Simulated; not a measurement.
According to PBEsol (plane waves, PAW), LaSe in the rock salt structure (Fm-3m) relaxes to a = 6.019 Å. Se has 6 nearest neighbours from 3.01 Å (octahedral); La has 6 nearest neighbours from 3.01 Å (octahedral). Against the elements it lies at -2.03 eV/atom, with no fitted shifts.

Electronic character: metallic (no gap). Gap from PBEsol with spin–orbit coupling: none (metallic).

An equation-of-state fit gives a bulk modulus of 77.2 GPa. The relaxed-ion elastic constants in GPa are C11 = 194, C12 = 18.9, C44 = 16.3. The elastic constants imply a Debye temperature near 252 K. Bader charges are Se -1.42, La +1.42 e.

Measured, for comparison: ΔH_f (eV/atom) -2.10 [room temperature; 298 K; as given in Amanda Wang, Ryan Kingsbury, Matthew McDermott et al., Scientific Reports (2021), doi:10.1038/s41598-021-94550-5] against -2.03. The calculation is for a static lattice.

The workflow started from an entry of the Crystallography Open Database (COD). Whether it is the stable phase at ambient conditions was not checked. The cell was relaxed with PBEsol under the symmetry of its start; whether a distortion lowers the energy is not shown. With an odd number of electrons in the cell and no spin polarisation, the count alone makes it a metal. As this level gives no gap, shear constants depend on the k-mesh and smearing (Fermi–Dirac, 0.1 eV here). The references are the lowest solids computed at this level, not always the standard phases. Scalar-relativistic: spin–orbit coupling is off unless named, which matters more the heavier the elements.

Potentials: the later of the program's two PAW sets.
